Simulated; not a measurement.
# The cluster Cu₂F₂+: the relaxed shape and its frontier levels

Aim: characterise the cluster Cu₂F₂+ as a doublet: its structure, frontier levels and distribution of charge and spin.

Method: UKS PBE0-D4/def2-TZVP; program: unnamed code, Gaussian basis.

Plan: a search for the lowest solution at PBE0-D4/def2-SVP; a single point at PBE0-D4/def2-TZVP.

1 further run of the same task is left out (it didn't finish).

## (1) The structure

The geometry is that of the doublet, from an earlier relaxation (B3LYP-D4/def2-SVP). At that level it is the lowest of the isomers that a small search found.

4 atoms, charge 1, spin multiplicity 2.

Atoms are counted from 1 here; the program's logs count them from 0.

Bond lengths: Cu1–F3 1.921 Å, Cu1–F4 1.921 Å, Cu2–F3 1.919 Å, Cu2–F4 1.920 Å. Angles: F3–Cu1–F4 81.1°, F3–Cu2–F4 81.2°, Cu1–F3–Cu2 98.9°, Cu1–F4–Cu2 98.8°.

No spin-orbit coupling is included. The ion is computed in the gas phase, without counter-ions or solvent.

Bonds by kind at the end (by distance):

| bond | count | shortest (Å) | longest (Å) |
| --- | --- | --- | --- |
| Cu–F | 4 | 1.919 | 1.921 |

## (2) Searching for the lowest solution, PBE0-D4/def2-SVP

start.molden holds the orbitals of an earlier run on this state, given as this run's starting guess.

The input, in.yaml:

```yaml
crystal:
  periodic: [false, false, false]
  atoms:
    - {symbol: Cu, position_ang: [-0.715903, 1.186354, -0.456237]}
    - {symbol: Cu, position_ang: [0.715959, -1.185437, 0.456229]}
    - {symbol: F, position_ang: [-0.232573, 0.315251, 1.185758]}
    - {symbol: F, position_ang: [0.232517, -0.316167, -1.185739]}
basis:
  gaussian: {orbitals: def2-SVP, initial_orbitals: start.molden}
total_charge: 1
magnetization: {spin_polarized: true, initial_magnetization: 1}
hamiltonian: {xc: pbe0, dispersion: d4}
output: {orbitals: {seedname: orbitals}}
```

Run with:

```
> dft run in.yaml --threads 4 --pin off --events-out ev --progress --plain --max-ram 3916MiB
```

The program printed:

```text
Functional definition: PBE0
  name "PBE0"
  cite "Adamo & Barone, J. Chem. Phys. 110, 6158 (1999) doi:10.1063/1.478522"
  cite "Perdew, Burke & Ernzerhof, Phys. Rev. Lett. 77, 3865 (1996) doi:10.1103/PhysRevLett.77.3865"
  parent pbe
  parameter a = 0.25
  parameter kappa = 0.804
  parameter beta = 0.06672455060314922
  exchange = (1 - a)*pbe_x(kappa = kappa, mu = beta*pi^2/3) + a*exact_x
  correlation = pbe_c(beta = beta)
957 factors; integrals over basis functions are off by at most 9.2e-4 eV
mean field evaluation 1: about -94672.5521 eV, gradient 2.3e0 eV
mean field evaluation 2: about -94672.5744 eV, gradient 3.2e-2 eV
mean field evaluation 4: about -94672.7005 eV, gradient 8.4e-4 eV
mean field evaluation 8: about -94658.8623 eV, gradient 6.8e1 eV
mean field evaluation 16: about -94672.6994 eV, gradient 5.2e-1 eV
mean field evaluation 32: about -94672.7005 eV, gradient 6.3e-5 eV
mean field -94672.70048058 eV, -3479.1575712002 hartree, gradient 1.7e-5 eV, S^2 0.752592; 7 other end points of the search recorded, 0 dependent functions left out
reference -94672.70054926 eV, -3479.1575737242 hartree; 38, 37 occupied and 52, 53 virtual orbitals, 957 factors
Total energy: -94672.76710541 eV, -3479.1600196176 hartree
```

It took 4.6 s on 4 threads of Arm Neoverse V2, shared host.

HOMO -12.03 eV, LUMO -10.62 eV (over both spins); ⟨S²⟩ 0.753 (pure: 0.75).

## (3) Single point, PBE0-D4/def2-TZVP

in.yaml: that of step 2 with these lines changed.

```diff
@@ -8,3 +8,3 @@
 basis:
-  gaussian: {orbitals: def2-SVP, initial_orbitals: start.molden}
+  gaussian: {orbitals: def2-TZVP, initial_orbitals: start.molden}
 total_charge: 1
@@ -12,2 +12,3 @@
 hamiltonian: {xc: pbe0, dispersion: d4}
+scf: {omitted_lower_state_checks: [starts]}
 output: {orbitals: {seedname: orbitals}}
```

The command is unchanged.

The program printed, cut to the lines that bear on the results:

```text
Functional definition: PBE0
  name "PBE0"
  cite "Adamo & Barone, J. Chem. Phys. 110, 6158 (1999) doi:10.1063/1.478522"
  cite "Perdew, Burke & Ernzerhof, Phys. Rev. Lett. 77, 3865 (1996) doi:10.1103/PhysRevLett.77.3865"
  parent pbe
[...]
1356 factors; integrals over basis functions are off by at most 5.7e-4 eV
[...]
mean field -94692.08364595 eV, -3479.8698893891 hartree, gradient 1.9e-5 eV, S^2 0.753318; 0 other end points of the search recorded, 0 dependent functions left out
reference -94692.08369043 eV, -3479.8698910238 hartree; 38, 37 occupied and 114, 115 virtual orbitals, 1356 factors
Total energy: -94692.15024658 eV, -3479.8723369172 hartree
Checks for a lower state left out: starts
```

Wall time 6 s (4 threads of Arm Neoverse V2, shared host).

From the report: HOMO -12.39 eV, LUMO -10.97 eV (over both spins); ⟨S²⟩ 0.753 (pure: 0.75).

Mulliken charges, from this run's orbitals:

| atom | value (e) |
| --- | --- |
| Cu1 | 0.96 |
| Cu2 | 0.97 |
| F3 | -0.47 |
| F4 | -0.47 |

Mulliken spin populations:

| atom | value (e) |
| --- | --- |
| Cu1 | 0.38 |
| Cu2 | 0.38 |
| F3 | 0.12 |
| F4 | 0.12 |

Largest Mayer bond orders: Cu2–F3 0.43; Cu2–F4 0.43; Cu1–F4 0.43; Cu1–F3 0.43; Cu1–Cu2 0.33.

Orbitals, density, ELF and potential are computed afterwards from the orbital file.

Frontier orbitals at PBE0-D4/def2-TZVP (alpha spin), with the share of their density that lies nearest to each atom:

| orbital | energy (eV) | lies on |
| --- | --- | --- |
| HOMO-1 | -14.99 | Cu1, Cu2 about 31 % each; F3, F4 about 19 % each |
| HOMO | -14.58 | F3, F4 about 31 % each; Cu1, Cu2 about 19 % each |
| LUMO | -8.10 | Cu1, Cu2 about 43 % each; F3, F4 about 7 % each |

ELF in a plane through or near 4 of the atoms.

Values, 10 rows by 14 columns:
```
0.00 0.00 0.00 0.00 0.00 0.00 0.00 0.00 0.00 0.00 0.00 0.00 0.00 0.00
0.00 0.00 0.00 0.00 0.00 0.00 0.02 0.03 0.01 0.00 0.00 0.00 0.00 0.00
0.00 0.00 0.00 0.00 0.01 0.09 0.46 0.60 0.25 0.02 0.00 0.00 0.00 0.00
0.00 0.00 0.00 0.01 0.04 0.24 0.81 0.79 0.60 0.07 0.02 0.01 0.00 0.00
0.00 0.00 0.02 0.08 0.44 0.28 0.39 0.68 0.11 0.52 0.20 0.03 0.01 0.00
0.00 0.00 0.03 0.21 0.68 0.67 0.10 0.12 0.35 0.37 0.56 0.07 0.01 0.00
0.00 0.00 0.01 0.03 0.08 0.13 0.77 0.55 0.48 0.09 0.05 0.02 0.00 0.00
0.00 0.00 0.00 0.00 0.02 0.20 0.74 0.84 0.50 0.06 0.01 0.00 0.00 0.00
0.00 0.00 0.00 0.00 0.00 0.03 0.15 0.21 0.07 0.01 0.00 0.00 0.00 0.00
0.00 0.00 0.00 0.00 0.00 0.00 0.00 0.00 0.00 0.00 0.00 0.00 0.00 0.00
```
The map spans 8.1 Å across and 7.7 Å up, centred on the molecule. Atoms in the plane (x, y in Å): Cu1 (1.5, 0.0), Cu2 (-1.5, 0.0), F3 (0.0, -1.2), F4 (0.0, 1.2).

On the surface of density 0.002 e/bohr³ the electrostatic potential runs from 2.85 V near F3 to 8.72 V near Cu1.

The spin density lies nearest to Cu1, Cu2 about 39 % each; F3, F4 about 11 % each.

## (4) What came out

| quantity | value |
| --- | --- |
| point group | D2h |
| commonest bond | Cu–F, 4 of mean length 1.920 Å |
| HOMO, LUMO at PBE0-D4/def2-TZVP (over both spins) | -12.39, -10.97 eV |
| ⟨S²⟩ | 0.753 |

**Reading.** No usable vibrations, so a minimum isn't proven. The alpha HOMO lies nearest to F3, F4 about 31 % each; Cu1, Cu2 about 19 % each and the alpha LUMO to Cu1, Cu2 about 43 % each; F3, F4 about 7 % each (shares on a coarse grid); over both spins the HOMO and the LUMO of beta spin, not drawn, take the frontier's place. Whether this spin is the lowest isn't tested here.
